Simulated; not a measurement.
# CHP (singlet): correlated methods under varied settings at scale of all distances = 1.000, part 2 of 2

Gaussian basis; the settings change from run to run. Earlier steps stand in the parts before.

## Step 7: CASCI(4,3)/6-31G

The input, in.yaml:

```yaml
crystal:
  periodic: [false, false, false]
  atoms:
    - {symbol: C, position_ang: [0.000000, 0.000000, 1.537200]}
    - {symbol: P, position_ang: [0.000000, 0.000000, -0.058500]}
    - {symbol: H, position_ang: [0.000000, 0.000000, -1.478700]}
basis:
  gaussian: {orbitals: 6-31G}
correlation: {active_space: {window: {electrons: 4, orbitals: 3}, fixed_orbitals: true}}
accuracy: high
scf: {lower_state_search: off}
```

Run with:

```
dft run in.yaml --threads 1 --pin off --events-out ev --progress --plain --max-ram 2393MiB
```

Log:

```text
Functional definition: HF
  name "HF"
  cite "Fock, Z. Phys. 61, 126 (1930) doi:10.1007/BF01340294"
  parent pbe
  exchange = exact_x
  correlation = 0
these checks for a lower state are left out or cut short: stability, starts, cluster_reference, orbital_swaps, neighbouring_geometries, increment
512 factors; integrals over basis functions are off by at most 3.2e-9 eV
mean field evaluation 1: about -10309.9747 eV, gradient 1.2e1 eV
mean field evaluation 2: about -10309.9790 eV, gradient 1.2e1 eV
mean field evaluation 4: about -10310.5963 eV, gradient 2.0e0 eV
mean field evaluation 8: about -10310.6423 eV, gradient 6.8e-4 eV
mean field -10310.64230576 eV, -378.9091159322 hartree, gradient 3.1e-8 eV, S^2 0.000000; 0 other end points of the search recorded, 0 dependent functions left out
reference -10310.64230576 eV, -378.9091159322 hartree; 11, 11 occupied and 13, 13 virtual orbitals, 512 factors
state -10310.70176790 eV, -378.9113011255 hartree
Total energy: -10310.70176790 eV, -378.9113011255 hartree
Checks for a lower state left out: stability, starts, cluster_reference, orbital_swaps, neighbouring_geometries, increment
```

Wall time 0.21 s (1 thread of Arm Neoverse V2, shared host).

From the report: 3 determinants; active occupations 2.00, 2.00, 0.01.

## Step 8: BCCD(T) on RHF/cc-pVDZ

The input, in.yaml:

```yaml
crystal:
  periodic: [false, false, false]
  atoms:
    - {symbol: C, position_ang: [0.000000, 0.000000, 1.537200]}
    - {symbol: P, position_ang: [0.000000, 0.000000, -0.058500]}
    - {symbol: H, position_ang: [0.000000, 0.000000, -1.478700]}
basis:
  gaussian: {orbitals: cc-pVDZ}
magnetization: {spin_polarized: false}
correlation: {method: bccd_t, electrons: all}
output: {forces: true}
```

Same command.

Log:

```text
Functional definition: HF
  name "HF"
  cite "Fock, Z. Phys. 61, 126 (1930) doi:10.1007/BF01340294"
  parent pbe
  exchange = exact_x
  correlation = 0
369 factors; integrals over basis functions are off by at most 1.2e-3 eV
mean field evaluation 1: about -10311.5783 eV, gradient 1.6e1 eV
mean field evaluation 2: about -10311.5816 eV, gradient 1.6e1 eV
mean field evaluation 4: about -10312.5843 eV, gradient 2.4e0 eV
mean field evaluation 8: about -10312.6407 eV, gradient 7.6e-2 eV
mean field evaluation 16: about -10312.6268 eV, gradient 7.4e-1 eV
mean field evaluation 32: about -10301.5759 eV, gradient 2.9e1 eV
mean field -10312.64081642 eV, -378.9825598445 hartree, gradient 1.3e-6 eV, S^2 0.000000; 2 other end points of the search recorded, 0 dependent functions left out; unrestricted orbitals would lower it
reference -10312.64081642 eV, -378.9825598445 hartree; 11, 11 occupied and 26, 26 virtual orbitals, 369 factors
second order -7.49007481 eV of doubles, -0.00000000 eV of singles
cycle   1  -7.30326652 eV  change    1.9e-1 eV  update   1.4e-1
cycle   2  -7.71267228 eV  change   -4.1e-1 eV  update   5.8e-2
cycle   3  -7.82143930 eV  change   -1.1e-1 eV  update   3.4e-2
cycle   4  -7.84684300 eV  change   -2.5e-2 eV  update   1.8e-2
cycle   5  -7.83566405 eV  change    1.1e-2 eV  update   7.9e-3
cycle   6  -7.83441226 eV  change    1.3e-3 eV  update   3.7e-3
cycle   7  -7.83044724 eV  change    4.0e-3 eV  update   1.2e-3
cycle   8  -7.83012055 eV  change    3.3e-4 eV  update   3.4e-4
cycle   9  -7.82984952 eV  change    2.7e-4 eV  update   1.3e-4
cycle  10  -7.82969749 eV  change    1.5e-4 eV  update   3.7e-5
cycle  11  -7.82969798 eV  change   -4.9e-7 eV  update   1.2e-5
cycle  12  -7.82969280 eV  change    5.2e-6 eV  update   4.1e-6
cycle  13  -7.82968966 eV  change    3.1e-6 eV  update   1.0e-6
perturbative correction -0.60440268 eV, -0.0222113889 hartree
the calculation of the forces begins
Total energy: -10321.07490876 eV, -379.2925070212 hartree
Atom 0 at     0.000000     0.000000     1.537200 Å, force     0.000000     0.000000     2.037877 eV/Å
Atom 1 at     0.000000     0.000000    -0.058500 Å, force    -0.000000    -0.000000    -1.786438 eV/Å
Atom 2 at     0.000000     0.000000    -1.478700 Å, force    -0.000000    -0.000000    -0.251439 eV/Å
Dipole moment:     0.000000     0.000000    -0.677618 e Å
```

It took 2.2 s on 1 thread of Arm Neoverse V2, shared host.

From the report: correlation -8.4341 eV; largest double amplitude 0.12.

## Step 9: MP2 on UHF/def2-SVPD

The input, in.yaml:

```yaml
crystal:
  periodic: [false, false, false]
  atoms:
    - {symbol: C, position_ang: [0.000000, 0.000000, 1.537200]}
    - {symbol: P, position_ang: [0.000000, 0.000000, -0.058500]}
    - {symbol: H, position_ang: [0.000000, 0.000000, -1.478700]}
basis:
  gaussian: {orbitals: def2-SVPD}
magnetization: {spin_polarized: true, initial_magnetization: 0}
correlation: {method: mp2, electrons: outside_noble_gas}
scf: {lower_state_search: off}
```

Launched as before.

Log:

```text
Functional definition: HF
  name "HF"
  cite "Fock, Z. Phys. 61, 126 (1930) doi:10.1007/BF01340294"
  parent pbe
  exchange = exact_x
  correlation = 0
these checks for a lower state are left out or cut short: stability, starts, cluster_reference, orbital_swaps, neighbouring_geometries, increment
498 factors; integrals over basis functions are off by at most 1.2e-3 eV
mean field evaluation 1: about -10307.4337 eV, gradient 1.3e1 eV
mean field evaluation 2: about -10307.4466 eV, gradient 1.3e1 eV
mean field evaluation 4: about -10308.6418 eV, gradient 1.7e0 eV
mean field evaluation 8: about -10308.6999 eV, gradient 2.6e-1 eV
mean field -10308.70197682 eV, -378.8378101588 hartree, gradient 1.4e-6 eV, S^2 0.000000; 0 other end points of the search recorded, 0 dependent functions left out
6 core orbitals not correlated: weight in the atoms' cores, before any rotation towards them, 1.000 or more for the frozen orbitals, at most 0.000 for the correlated occupied ones
reference -10308.70197682 eV, -378.8378101588 hartree; 5, 5 occupied and 41, 41 virtual orbitals, 498 factors
second order -7.51900810 eV of doubles, -0.00000000 eV of singles
Total energy: -10316.22098491 eV, -379.1141286098 hartree
Checks for a lower state left out: stability, starts, cluster_reference, orbital_swaps, neighbouring_geometries, increment
```

It took 0.24 s on 1 thread of Arm Neoverse V2, shared host.

From the report: ⟨S²⟩ of the determinant 0.000 (pure singlet: 0.00).

## Step 10: MRCISD+Q(4,3)/6-31G

The input, in.yaml:

```yaml
crystal:
  periodic: [false, false, false]
  atoms:
    - {symbol: C, position_ang: [0.000000, 0.000000, 1.537200]}
    - {symbol: P, position_ang: [0.000000, 0.000000, -0.058500]}
    - {symbol: H, position_ang: [0.000000, 0.000000, -1.478700]}
basis:
  gaussian: {orbitals: 6-31G}
correlation: {method: fic_mrcisd_q, electrons: outside_noble_gas, active_space: {window: {electrons: 4, orbitals: 3}}}
```

The command is unchanged.

Log:

```text
Functional definition: HF
  name "HF"
  cite "Fock, Z. Phys. 61, 126 (1930) doi:10.1007/BF01340294"
  parent pbe
  exchange = exact_x
  correlation = 0
299 factors; integrals over basis functions are off by at most 1.9e-4 eV
mean field evaluation 1: about -10309.9754 eV, gradient 1.2e1 eV
mean field evaluation 2: about -10309.9790 eV, gradient 1.2e1 eV
mean field evaluation 4: about -10310.5963 eV, gradient 2.0e0 eV
mean field evaluation 8: about -10310.6422 eV, gradient 6.8e-4 eV
mean field -10310.64218680 eV, -378.9091115605 hartree, gradient 4.0e-6 eV, S^2 0.000000; 0 other end points of the search recorded, 0 dependent functions left out; unrestricted orbitals would lower it
reference -10310.64218680 eV, -378.9091115605 hartree; 11, 11 occupied and 13, 13 virtual orbitals, 299 factors
state -10311.47275491 eV, -378.9396343758 hartree
contracted CI cycle   1: correlation 0.00000000 eV, 0.0000000000 hartree, residual 1.36e1 eV
contracted CI cycle   2: correlation -3.53470466 eV, -0.1298980004 hartree, residual 3.75e0 eV
contracted CI cycle   3: correlation -3.89677662 eV, -0.1432038994 hartree, residual 1.40e0 eV
contracted CI cycle   4: correlation -3.95319074 eV, -0.1452770801 hartree, residual 6.43e-1 eV
contracted CI cycle   5: correlation -3.96496659 eV, -0.1457098348 hartree, residual 2.93e-1 eV
contracted CI cycle   6: correlation -3.96741461 eV, -0.1457997979 hartree, residual 1.12e-1 eV
contracted CI cycle   7: correlation -3.96775530 eV, -0.1458123177 hartree, residual 3.83e-2 eV
contracted CI cycle   8: correlation -3.96779495 eV, -0.1458137750 hartree, residual 1.27e-2 eV
contracted CI cycle   9: correlation -3.96779895 eV, -0.1458139220 hartree, residual 4.23e-3 eV
contracted CI cycle  10: correlation -3.96779942 eV, -0.1458139394 hartree, residual 1.68e-3 eV
contracted CI cycle  11: correlation -3.96779950 eV, -0.1458139421 hartree, residual 6.74e-4 eV
contracted CI cycle  12: correlation -3.96779951 eV, -0.1458139425 hartree, residual 2.70e-4 eV
state -10311.47275491 eV, -378.9396343758 hartree; corrected -10315.93543141 eV, -379.1036347123 hartree
Total energy: -10315.93543141 eV, -379.1036347123 hartree
```

Run time: 0.51 s. Hardware: 1 thread of Arm Neoverse V2, shared host.

From the report: 5 determinants; active occupations 1.99, 1.91, 0.11.

## Step 11: All runs side by side

Where basis and cores are those of an earlier FCI/6-31G run (-10316.0511 eV), and the state is the same kind, the miss against it is given. † marks a result that the program doubts.

```
                                               level         correlated  functions  energy (eV)  from FCI (meV)    time
                                           HF/STO-3G                            15  -10194.2843                  0.09 s
            CCSD on RHF/6-31++G** (relativity set) †            valence         48  -10339.8808                   1.2 s
                                   CASSCF(2,9)/6-31G                            24  -10311.3983          4652.7   2.6 s
          NEVPT2(6,7)/6-31G (mean of several states)            valence         24  -10311.5727                     8 s
NEVPT4(SD)(8,6)/6-31G (excited root 2 of an average)                all         24  -10310.3559                   1.5 s
                                    CASCI(4,3)/6-31G                            24  -10310.7018          5349.3  0.21 s
                              BCCD(T) on RHF/cc-pVDZ                all         37  -10321.0749                   2.2 s
                                MP2 on UHF/def2-SVPD  outside noble gas         52  -10316.2210                  0.24 s
                                 MRCISD+Q(4,3)/6-31G  outside noble gas         24  -10315.9354           115.6  0.51 s
```

## Step 12: Outcome

The summary covers parts 1 to 2.

| quantity | value |
| --- | --- |
| runs | 9 |
| quickest | HF/STO-3G, 0.09 s |
| slowest | NEVPT2(6,7)/6-31G (mean of several states), 8 s |

What this shows: Total energies in different bases, with other cores or another treatment of relativity can't be set against each other. NEVPT2(6,7)/6-31G (mean of several states) took 89 times as long as HF/STO-3G; the jobs differ in more than the method. Hartree-Fock, CASSCF and CASCI lack dynamic correlation by design.
